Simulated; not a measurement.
# C3H3FS: one molecule under many settings

How do the results and run time of C3H3FS respond when the settings are drawn wide?

Method: the settings change from run to run; program: unnamed code, Gaussian basis.

## (1) The molecule

The structure was relaxed beforehand with PBE0-D4 in a triple-zeta def2 set.

SMILES `FC1C=C1S`, 8 atoms, charge 0, spin multiplicity 1.

Atoms are counted from 1 here; the program's logs count them from 0.

Bond lengths: F1–C2 1.387 Å, C2–C3 1.455 Å, C2–C4 1.461 Å, C2–H6 1.088 Å, C3–C4 1.307 Å, C3–H7 1.076 Å, C4–S5 1.705 Å, S5–H8 1.343 Å. Angles: F1–C2–C3 119.3°, F1–C2–C4 118.3°, F1–C2–H6 108.0°, C3–C2–C4 53.3°, C3–C2–H6 125.1°, C4–C2–H6 124.0°, C2–C3–C4 63.6°, C2–C3–H7 146.9°, C4–C3–H7 149.4°, C2–C4–C3 63.1°, C2–C4–S5 147.7°, C3–C4–S5 149.1°, C4–S5–H8 96.1°.

As a file:

```mol
C3H3FS
  3D, bonds by distance, orders not assigned

  8  8  0  0  0  0  0  0  0  0999 V2000
   -0.5543    0.7783    1.6841 F   0  0
    0.1044    0.7599    0.4637 C   0  0
    1.1727   -0.2032    0.2470 C   0  0
    0.0340   -0.4563   -0.3435 C   0  0
   -0.9144   -1.4922   -1.3108 S   0  0
    0.0766    1.7668    0.0517 H   0  0
    2.1838   -0.4943    0.4727 H   0  0
   -2.0104   -0.7161   -1.3206 H   0  0
  1  2  8  0
  2  3  8  0
  3  4  8  0
  4  5  8  0
  2  6  8  0
  3  7  8  0
  5  8  8  0
  2  4  8  0
M  END
```

## (2) B3LYP/aug-cc-pVDZ

File in.yaml:

```yaml
crystal:
  periodic: [false, false, false]
  atoms:
    - {symbol: F, position_ang: [-0.554332, 0.778303, 1.684133]}
    - {symbol: C, position_ang: [0.104357, 0.759875, 0.463691]}
    - {symbol: C, position_ang: [1.172673, -0.203212, 0.247033]}
    - {symbol: C, position_ang: [0.034030, -0.456286, -0.343486]}
    - {symbol: S, position_ang: [-0.914433, -1.492198, -1.310841]}
    - {symbol: H, position_ang: [0.076565, 1.766766, 0.051660]}
    - {symbol: H, position_ang: [2.183766, -0.494254, 0.472691]}
    - {symbol: H, position_ang: [-2.010426, -0.716093, -1.320580]}
basis:
  gaussian: {orbitals: aug-cc-pVDZ}
hamiltonian: {xc: {name: B3LYP}}
```

Run with:

```sh
dft run in.yaml --threads 2 --pin off --events-out ev --progress --plain --max-ram 4352MiB
```

The program printed:

```text
Functional definition: B3LYP
  name "B3LYP"
  cite "Stephens, Devlin, Chabalowski & Frisch, J. Phys. Chem. 98, 11623 (1994) doi:10.1021/j100096a001"
  cite "Becke, Phys. Rev. A 38, 3098 (1988) doi:10.1103/PhysRevA.38.3098"
  cite "Lee, Yang & Parr, Phys. Rev. B 37, 785 (1988) doi:10.1103/PhysRevB.37.785"
  cite "Vosko, Wilk & Nusair, Can. J. Phys. 58, 1200 (1980) doi:10.1139/p80-159"
  parameter a0 = 0.2
  parameter ax = 0.72
  parameter ac = 0.81
  exchange = (1 - a0 - ax)*slater_x + ax*b88_x + a0*exact_x
  correlation = (1 - ac)*vwn_rpa_c + ac*lyp_c
1406 factors; their error is unknown
mean field evaluation 1: about -16700.3308 eV, gradient 6.4e1 eV
mean field evaluation 2: about -16669.3622 eV, gradient 1.2e2 eV
mean field evaluation 4: about -16710.4633 eV, gradient 1.1e1 eV
mean field evaluation 8: about -16710.7412 eV, gradient 5.0e-2 eV
mean field evaluation 16: about -16710.8104 eV, gradient 7.4e-5 eV
mean field -16710.81044981 eV, -614.1109570363 hartree, gradient 7.4e-5 eV, S^2 0.000000; 0 other end points of the search recorded, 0 dependent functions left out
reference -16710.81078860 eV, -614.1109694868 hartree; 23, 23 occupied and 123, 123 virtual orbitals, 1406 factors
Total energy: -16710.81078860 eV, -614.1109694868 hartree
```

Run time: 3.2 s. Hardware: 2 threads of Arm Neoverse V1, shared host; peak memory 0.26 GiB.

## (3) r2SCAN50/cc-pVTZ-DK

Set apart from the defaults: D3(BJ) dispersion.

in.yaml: that of step 2 with these lines changed.

```diff
@@ -12,3 +12,4 @@
 basis:
-  gaussian: {orbitals: aug-cc-pVDZ}
-hamiltonian: {xc: {name: B3LYP}}
+  gaussian: {orbitals: cc-pVTZ-DK}
+hamiltonian: {xc: {name: r2SCAN50}, dispersion: d3bj}
+output: {forces: true}
```

Same command.

The program printed, shortened:

```text
Warning: the engine holds no damping parameters fitted to this dispersion correction and functional, so the run takes those fitted to r2scan50 beside the three-body term, which d3bj leaves out (hamiltonian.dispersion, under Limitations)
Functional definition: r2SCAN50
  name "r2SCAN50"
  cite "Bursch, Neugebauer, Ehlert & Grimme, J. Chem. Phys. 156, 134105 (2022) doi:10.1063/5.0086040"
  cite "Furness, Kaplan, Ning, Perdew & Sun, J. Phys. Chem. Lett. 11, 8208 (2020) doi:10.1021/acs.jpclett.0c02405"
  cite "Furness, Kaplan, Ning, Perdew & Sun, J. Phys. Chem. Lett. 11, 9248 (2020) doi:10.1021/acs.jpclett.0c03077"
  parent r2scan
[...]
1272 factors; their error is unknown
[...]
mean field -16739.91377577 eV, -615.1804845385 hartree, gradient 1.3e-5 eV, S^2 0.000000; 0 other end points of the search recorded, 0 dependent functions left out
[...]
reference -16739.91378125 eV, -615.1804847400 hartree; 23, 23 occupied and 173, 173 virtual orbitals, 1272 factors
Total energy: -16739.97176534 eV, -615.1826156158 hartree
Relativity: scalar
Atom 0 at    -0.554332     0.778303     1.684133 Å, force     0.356415    -0.027898    -0.656599 eV/Å
Atom 1 at     0.104357     0.759875     0.463691 Å, force    -0.102218    -0.170949     0.183980 eV/Å
Atom 2 at     1.172673    -0.203212     0.247033 Å, force    -0.652405    -0.033118    -0.235227 eV/Å
Atom 3 at     0.034030    -0.456286    -0.343486 Å, force     0.685540     0.429806     0.566510 eV/Å
Atom 4 at    -0.914433    -1.492198    -1.310841 Å, force    -0.181647     0.226958     0.050991 eV/Å
Atom 5 at     0.076565     1.766766     0.051660 Å, force     0.002180    -0.357519     0.165486 eV/Å
Atom 6 at     2.183766    -0.494254     0.472691 Å, force    -0.352020     0.100089    -0.080613 eV/Å
Atom 7 at    -2.010426    -0.716093    -1.320580 Å, force     0.244156    -0.167368     0.005471 eV/Å
Dipole moment:     0.095978     0.004897    -0.360154 e Å
```

Run time: 8 s. Hardware: 2 threads of Arm Neoverse V1, shared host; peak memory 0.49 GiB.

Largest force 0.988 eV/Å, dipole 1.79 D.

## (4) wB97X/aug-pcseg-2

Options: charge -1, multiplicity 2, density fitting with cc-pVTZ-jkfit, a grid of angular degree 47.

in.yaml: that of step 3 with these lines changed.

```diff
@@ -12,4 +12,5 @@
 basis:
-  gaussian: {orbitals: cc-pVTZ-DK}
-hamiltonian: {xc: {name: r2SCAN50}, dispersion: d3bj}
-output: {forces: true}
+  gaussian: {orbitals: aug-pcseg-2, fitting: {mean_field: cc-pVTZ-jkfit}, final_grid: {core_spheres: 20, valence_spheres: 16, degree: 47}}
+total_charge: -1
+magnetization: {spin_polarized: true, initial_magnetization: 1}
+hamiltonian: {xc: {name: wB97X}}
```

Same command.

The program printed, shortened:

```text
Functional definition: wB97X
  name "wB97X"
  cite "Chai & Head-Gordon, J. Chem. Phys. 128, 084106 (2008) doi:10.1063/1.2834918"
  cite "Becke, J. Chem. Phys. 107, 8554 (1997) doi:10.1063/1.475007"
[...]
  # The coefficients of nought are those of the uniform gas.
[...]
      + exact_x_lr(omega)
[...]
      + integral(e_c_pw_opposite_spin*poly(b97_u_opposite, 1, cos1, cos2, cos3, cos4))
527 factors; integrals over basis functions are off by at most 9.0e-1 eV
527 factors; integrals over basis functions are off by at most 5.3e-3 eV
[...]
mean field -16711.01751185 eV, -614.1185664259 hartree, gradient 2.2e-5 eV, S^2 0.750204; 4 other end points of the search recorded, 0 dependent functions left out
reference -16711.01750339 eV, -614.1185661153 hartree; 24, 23 occupied and 279, 280 virtual orbitals, 527 factors
Total energy: -16711.01750339 eV, -614.1185661153 hartree
```

Wall time 79 s (2 threads of Arm Neoverse V1, shared host); peak memory 1.2 GiB.

⟨S²⟩ 0.750.

## (5) MP2/cc-pVTZ-DK

Set apart from the defaults: finite nuclei.

in.yaml: that of step 4 with these lines changed.

```diff
@@ -12,5 +12,4 @@
 basis:
-  gaussian: {orbitals: aug-pcseg-2, fitting: {mean_field: cc-pVTZ-jkfit}, final_grid: {core_spheres: 20, valence_spheres: 16, degree: 47}}
-total_charge: -1
-magnetization: {spin_polarized: true, initial_magnetization: 1}
-hamiltonian: {xc: {name: wB97X}}
+  gaussian: {orbitals: cc-pVTZ-DK, nuclear_model: gaussian}
+hamiltonian: {xc: {name: HF}}
+correlation: {method: mp2}
```

The command is unchanged.

The program printed:

```text
Functional definition: HF
  name "HF"
  cite "Fock, Z. Phys. 61, 126 (1930) doi:10.1007/BF01340294"
  parent pbe
  exchange = exact_x
  correlation = 0
1141 factors; integrals over basis functions are off by at most 9.9e-4 eV
mean field evaluation 1: about -16691.8669 eV, gradient 3.2e1 eV
mean field evaluation 2: about -16692.1915 eV, gradient 3.2e1 eV
mean field evaluation 4: about -16694.8814 eV, gradient 3.9e0 eV
mean field evaluation 8: about -16694.9440 eV, gradient 3.7e-1 eV
mean field -16694.94493500 eV, -613.5279101210 hartree, gradient 5.6e-6 eV, S^2 0.000000; 0 other end points of the search recorded, 0 dependent functions left out
9 core orbitals not correlated: weight in the atoms' cores, before any rotation towards them, 1.000 or more for the frozen orbitals, at most 0.000 for the correlated occupied ones
reference -16694.94493500 eV, -613.5279101210 hartree; 14, 14 occupied and 173, 173 virtual orbitals, 1141 factors
second order -24.41557028 eV of doubles, -0.00000000 eV of singles
Total energy: -16719.36050528 eV, -614.4251657795 hartree
Relativity: scalar
```

Wall time 2.9 s (2 threads of Arm Neoverse V1, shared host); peak memory 0.37 GiB.

## (6) SVWN5/def2-SVPD

This run has atoms shaken by 0.15 Å, high accuracy.

File in.yaml:

```yaml
crystal:
  periodic: [false, false, false]
  atoms:
    - {symbol: F, position_ang: [-0.562653, 0.904719, 1.903927]}
    - {symbol: C, position_ang: [0.114835, 0.933911, 0.362369]}
    - {symbol: C, position_ang: [1.124360, -0.522156, 0.197278]}
    - {symbol: C, position_ang: [0.262690, -0.231007, -0.497228]}
    - {symbol: S, position_ang: [-0.873200, -1.499251, -1.304184]}
    - {symbol: H, position_ang: [0.104415, 1.663663, -0.018948]}
    - {symbol: H, position_ang: [1.911465, -0.327781, 0.466431]}
    - {symbol: H, position_ang: [-1.748094, -0.655054, -1.688306]}
basis:
  gaussian: {orbitals: def2-SVPD}
hamiltonian: {xc: {name: SVWN5}}
accuracy: high
```

The command is unchanged.

The program printed:

```text
Functional definition: SVWN5
  name "SVWN5"
  cite "Dirac, Proc. Camb. Phil. Soc. 26, 376 (1930) doi:10.1017/S0305004100016108"
  cite "Slater, Phys. Rev. 81, 385 (1951) doi:10.1103/PhysRev.81.385"
  cite "Vosko, Wilk & Nusair, Can. J. Phys. 58, 1200 (1980) doi:10.1139/p80-159"
  exchange = slater_x
  correlation = vwn5_c
2638 factors; integrals over basis functions are off by at most 3.5e-9 eV
mean field evaluation 1: about -16601.6024 eV, gradient 5.8e1 eV
mean field evaluation 2: about -16584.3398 eV, gradient 9.4e1 eV
mean field evaluation 4: about -16609.7460 eV, gradient 1.9e1 eV
mean field evaluation 8: about -16610.4722 eV, gradient 1.6e-1 eV
mean field evaluation 16: about -16610.4678 eV, gradient 6.0e-5 eV
mean field -16610.46781353 eV, -610.4234331677 hartree, gradient 2.8e-8 eV, S^2 0.000000; 0 other end points of the search recorded, 0 dependent functions left out
reference -16610.46781826 eV, -610.4234333416 hartree; 23, 23 occupied and 111, 111 virtual orbitals, 2638 factors
Total energy: -16610.46781826 eV, -610.4234333416 hartree
```

It took 4.8 s on 2 threads of Arm Neoverse V1, shared host; peak memory 0.43 GiB.

## (7) BHLYP/def2-TZVP

Set apart from the defaults: coordinates scaled by 1.25.

File in.yaml:

```yaml
crystal:
  periodic: [false, false, false]
  atoms:
    - {symbol: F, position_ang: [-0.692915, 0.972878, 2.105166]}
    - {symbol: C, position_ang: [0.130447, 0.949844, 0.579613]}
    - {symbol: C, position_ang: [1.465841, -0.254015, 0.308791]}
    - {symbol: C, position_ang: [0.042538, -0.570357, -0.429357]}
    - {symbol: S, position_ang: [-1.143041, -1.865248, -1.638551]}
    - {symbol: H, position_ang: [0.095706, 2.208457, 0.064575]}
    - {symbol: H, position_ang: [2.729708, -0.617818, 0.590864]}
    - {symbol: H, position_ang: [-2.513033, -0.895117, -1.650725]}
basis:
  gaussian: {orbitals: def2-TZVP}
hamiltonian: {xc: {name: BHLYP}}
```

Launched as before.

The program printed:

```text
Functional definition: BHLYP
  name "BHLYP"
  cite "Becke, J. Chem. Phys. 98, 1372 (1993) doi:10.1063/1.464304"
  cite "Becke, Phys. Rev. A 38, 3098 (1988) doi:10.1103/PhysRevA.38.3098"
  cite "Lee, Yang & Parr, Phys. Rev. B 37, 785 (1988) doi:10.1103/PhysRevB.37.785"
  parameter a = 0.5
  exchange = (1 - a)*b88_x + a*exact_x
  correlation = lyp_c
1264 factors; their error is unknown
mean field evaluation 1: about -16696.0067 eV, gradient 3.7e1 eV
mean field evaluation 2: about -16693.2034 eV, gradient 6.0e1 eV
mean field evaluation 4: about -16698.9903 eV, gradient 4.4e0 eV
mean field evaluation 8: about -16699.0466 eV, gradient 4.7e-2 eV
mean field evaluation 16: about -16699.1331 eV, gradient 3.9e-4 eV
mean field -16699.13307201 eV, -613.6818213176 hartree, gradient 2.1e-5 eV, S^2 0.000000; 0 other end points of the search recorded, 0 dependent functions left out
reference -16699.13324952 eV, -613.6818278408 hartree; 23, 23 occupied and 156, 156 virtual orbitals, 1264 factors
Total energy: -16699.13324952 eV, -613.6818278408 hartree
```

Wall time 2.4 s (2 threads of Arm Neoverse V1, shared host); peak memory 0.28 GiB.

## (8) BHLYP/def2-TZVPD

Set apart from the defaults: atoms shaken by 0.08 Å, D3(BJ) dispersion.

File in.yaml:

```yaml
crystal:
  periodic: [false, false, false]
  atoms:
    - {symbol: F, position_ang: [-0.461362, 0.560053, 1.672786]}
    - {symbol: C, position_ang: [0.118783, 0.767484, 0.471375]}
    - {symbol: C, position_ang: [1.019627, -0.272112, 0.258142]}
    - {symbol: C, position_ang: [-0.070834, -0.558394, -0.353634]}
    - {symbol: S, position_ang: [-0.993684, -1.444357, -1.310758]}
    - {symbol: H, position_ang: [0.085592, 1.862369, -0.008365]}
    - {symbol: H, position_ang: [2.202864, -0.518279, 0.438285]}
    - {symbol: H, position_ang: [-2.099908, -0.747801, -1.343864]}
basis:
  gaussian: {orbitals: def2-TZVPD}
hamiltonian: {xc: {name: BHLYP}, dispersion: d3bj}
```

Launched as before.

The program printed:

```text
Functional definition: BHLYP
  name "BHLYP"
  cite "Becke, J. Chem. Phys. 98, 1372 (1993) doi:10.1063/1.464304"
  cite "Becke, Phys. Rev. A 38, 3098 (1988) doi:10.1103/PhysRevA.38.3098"
  cite "Lee, Yang & Parr, Phys. Rev. B 37, 785 (1988) doi:10.1103/PhysRevB.37.785"
  parameter a = 0.5
  exchange = (1 - a)*b88_x + a*exact_x
  correlation = lyp_c
1404 factors; their error is unknown
mean field evaluation 1: about -16702.3608 eV, gradient 4.9e1 eV
mean field evaluation 2: about -16701.5878 eV, gradient 5.1e1 eV
mean field evaluation 4: about -16707.7929 eV, gradient 3.0e0 eV
mean field evaluation 8: about -16707.8127 eV, gradient 5.3e-2 eV
mean field evaluation 16: about -16707.9082 eV, gradient 1.7e-4 eV
mean field -16707.90823090 eV, -614.0043024588 hartree, gradient 5.6e-5 eV, S^2 0.000000; 0 other end points of the search recorded, 0 dependent functions left out
reference -16707.90842898 eV, -614.0043097380 hartree; 23, 23 occupied and 201, 201 virtual orbitals, 1404 factors
Total energy: -16708.13893144 eV, -614.0127805470 hartree
```

Wall time 5 s (2 threads of Arm Neoverse V1, shared host); peak memory 0.42 GiB.

## (9) LC-wPBE/def2-SVP

File in.yaml:

```yaml
crystal:
  periodic: [false, false, false]
  atoms:
    - {symbol: F, position_ang: [-0.554332, 0.778303, 1.684133]}
    - {symbol: C, position_ang: [0.104357, 0.759875, 0.463691]}
    - {symbol: C, position_ang: [1.172673, -0.203212, 0.247033]}
    - {symbol: C, position_ang: [0.034030, -0.456286, -0.343486]}
    - {symbol: S, position_ang: [-0.914433, -1.492198, -1.310841]}
    - {symbol: H, position_ang: [0.076565, 1.766766, 0.051660]}
    - {symbol: H, position_ang: [2.183766, -0.494254, 0.472691]}
    - {symbol: H, position_ang: [-2.010426, -0.716093, -1.320580]}
basis:
  gaussian: {orbitals: def2-SVP}
hamiltonian: {xc: {name: LC-wPBE}}
output: {forces: true}
```

The command is unchanged.

The program printed, shortened:

```text
Functional definition: LC-wPBE
  name "LC-wPBE"
  cite "Vydrov & Scuseria, J. Chem. Phys. 125, 234109 (2006) doi:10.1063/1.2409292"
  cite "Heyd & Scuseria, J. Chem. Phys. 120, 7274 (2004) doi:10.1063/1.1668634"
  cite "Ernzerhof & Perdew, J. Chem. Phys. 109, 3313 (1998) doi:10.1063/1.476928"
  cite "Perdew, Burke & Ernzerhof, Phys. Rev. Lett. 77, 3865 (1996) doi:10.1103/PhysRevLett.77.3865"
  parent pbe
[...]
1001 factors; their error is unknown
294 factors; integrals over basis functions are off by at most 2.7e-5 eV
[...]
mean field -16694.96365471 eV, -613.5285980579 hartree, gradient 3.0e-5 eV, S^2 0.000000; 0 other end points of the search recorded, 0 dependent functions left out
[...]
reference -16694.96365472 eV, -613.5285980581 hartree; 23, 23 occupied and 66, 66 virtual orbitals, 1001 factors
Total energy: -16694.96365472 eV, -613.5285980581 hartree
Atom 0 at    -0.554332     0.778303     1.684133 Å, force     0.156206     0.001394    -0.288280 eV/Å
Atom 1 at     0.104357     0.759875     0.463691 Å, force    -0.238174    -0.316305     0.515182 eV/Å
Atom 2 at     1.172673    -0.203212     0.247033 Å, force    -0.269303     0.064416    -0.085496 eV/Å
Atom 3 at     0.034030    -0.456286    -0.343486 Å, force     0.108334     0.110212     0.093162 eV/Å
Atom 4 at    -0.914433    -1.492198    -1.310841 Å, force    -0.102656    -0.129197    -0.125679 eV/Å
Atom 5 at     0.076565     1.766766     0.051660 Å, force     0.019621     0.352616    -0.183419 eV/Å
Atom 6 at     2.183766    -0.494254     0.472691 Å, force     0.358538    -0.090110     0.078544 eV/Å
Atom 7 at    -2.010426    -0.716093    -1.320580 Å, force    -0.032566     0.006974    -0.004016 eV/Å
Dipole moment:     0.054658     0.041337    -0.328214 e Å
```

Wall time 1.6 s (2 threads of Arm Neoverse V1, shared host).

Largest force 0.650 eV/Å, dipole 1.61 D.

## (10) CAM-B3LYP/def2-TZVPP

This run has charge +1, multiplicity 2, D3(BJ) dispersion.

in.yaml: that of step 9 with these lines changed.

```diff
@@ -12,4 +12,5 @@
 basis:
-  gaussian: {orbitals: def2-SVP}
-hamiltonian: {xc: {name: LC-wPBE}}
-output: {forces: true}
+  gaussian: {orbitals: def2-TZVPP}
+total_charge: 1
+magnetization: {spin_polarized: true, initial_magnetization: 1}
+hamiltonian: {xc: {name: CAM-B3LYP}, dispersion: d3bj}
```

Same command.

The program printed, shortened:

```text
Functional definition: CAM-B3LYP
  name "CAM-B3LYP"
  cite "Yanai, Tew & Handy, Chem. Phys. Lett. 393, 51 (2004) doi:10.1016/j.cplett.2004.06.011"
  cite "Iikura, Tsuneda, Yanai & Hirao, J. Chem. Phys. 115, 3540 (2001) doi:10.1063/1.1383587"
  cite "Becke, Phys. Rev. A 38, 3098 (1988) doi:10.1103/PhysRevA.38.3098"
  cite "Lee, Yang & Parr, Phys. Rev. B 37, 785 (1988) doi:10.1103/PhysRevB.37.785"
  cite "Vosko, Wilk & Nusair, Can. J. Phys. 58, 1200 (1980) doi:10.1139/p80-159"
[...]
  # Exact exchange under (alpha + beta erf(omega r))/r, Becke's under what is left of 1/r.
[...]
1169 factors; their error is unknown
252 factors; integrals over basis functions are off by at most 1.7e-5 eV
[...]
mean field -16700.82872807 eV, -613.7441355281 hartree, gradient 4.1e-5 eV, S^2 0.773636; 2 other end points of the search recorded, 0 dependent functions left out
reference -16700.82884127 eV, -613.7441396884 hartree; 23, 22 occupied and 185, 186 virtual orbitals, 1169 factors
Total energy: -16700.95908749 eV, -613.7489261486 hartree
```

It took 11 s on 2 threads of Arm Neoverse V1, shared host; peak memory 0.68 GiB.

⟨S²⟩ 0.774.

## (11) All runs side by side

```tsv
level	charge	multiplicity	geometry	functions	energy (eV)	time
B3LYP/aug-cc-pVDZ	0	1	relaxed	146	-16710.811	3.2 s
r2SCAN50/cc-pVTZ-DK	0	1	relaxed	196	-16739.972	8 s
wB97X/aug-pcseg-2	-1	2	relaxed	303	-16711.018	79 s
MP2/cc-pVTZ-DK	0	1	relaxed	196	-16719.361	2.9 s
SVWN5/def2-SVPD	0	1	shaken	134	-16610.468	4.8 s
BHLYP/def2-TZVP	0	1	scaled	179	-16699.133	2.4 s
BHLYP/def2-TZVPD	0	1	shaken	224	-16708.139	5 s
LC-wPBE/def2-SVP	0	1	relaxed	89	-16694.964	1.6 s
CAM-B3LYP/def2-TZVPP	1	2	relaxed	208	-16700.959	11 s
```

## (12) Summary of results

| quantity | value |
| --- | --- |
| runs | 9 |
| quickest | LC-wPBE/def2-SVP, 1.6 s |
| slowest | wB97X/aug-pcseg-2, 79 s |
| spread of total energies, same state and geometry | 45.0 eV |
| dipole, same state and geometry | 1.61 to 1.79 D |

wB97X/aug-pcseg-2 took 48 times as long as LC-wPBE/def2-SVP. The jobs differ in tasks and options as well as level. The totals spread over 45 eV; they can't be compared across methods or bases. Some of these runs are scalar-relativistic and others not, which shifts the totals of all-electron atoms past neon by eV; core potentials, where a basis has them, take the core out of the total altogether. 
